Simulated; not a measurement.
For 1T (CdI2-type) SnS2, RPBE (PAW) gives:

```
Quantity                                                          Value
---------------------------------------------------------  ------------
lattice constant a                                              3.739 Å
lattice parameter c                                             7.819 Å
cohesive energy                                            3.13 eV/atom
band gap at the measured cell (atoms relaxed with PBEsol)       1.47 eV
```

Question: What does HSE06 (PAW) give for the same quantities?

Answer: 
- lattice constant a: 3.661 Å (falls by 2.1 %)
- lattice parameter c: 6.741 Å (falls by 14 %)
- cohesive energy: 3.39 eV/atom (rises by 0.26 eV/atom)
- band gap at the measured cell (atoms relaxed with PBEsol): 2.25 eV (grows by 0.78 eV)

For comparison: lattice constant a 3.646 Å (measured, room temperature, not corrected to a static lattice, our sources range from 3.640 to 3.650; as tabulated in Lima et al. (2018), arXiv:1803.05430); lattice parameter c 5.893 Å (measured, room temperature, no zero-point or thermal correction; as tabulated in Lima et al. (2018), arXiv:1803.05430); band gap 2.18 eV (measured, temperature not stated, no zero-point or thermal correction, indirect; as tabulated in Gonzalez and Oleynik (2016), arXiv:1609.04381).

Changes are worked out from the printed values.

Unless a cell is named, each level is at its own relaxed cell (RPBE 31.55, HSE06 26.08 Å³/atom).

Levels without +SOC leave out spin–orbit coupling, which shifts energies and cells of such heavy elements.

Spin–orbit coupling is included only where a level's name says +SOC; with heavier elements it mostly lowers gaps and can invert bands. Density-functional gaps are differences of (generalised) Kohn–Sham levels.

Caveats: for a layered or molecular solid the relaxed cell lies over 5 % above the published volume, where the minimum can be shallow (RPBE, HSE06); the cell comes from a level without a dispersion term, which matters for the spacing of layers, chains or molecules (RPBE, HSE06). The program's density-functional and Hartree–Fock values are scalar-relativistic unless marked +SOC, with PAW data made under PBE.
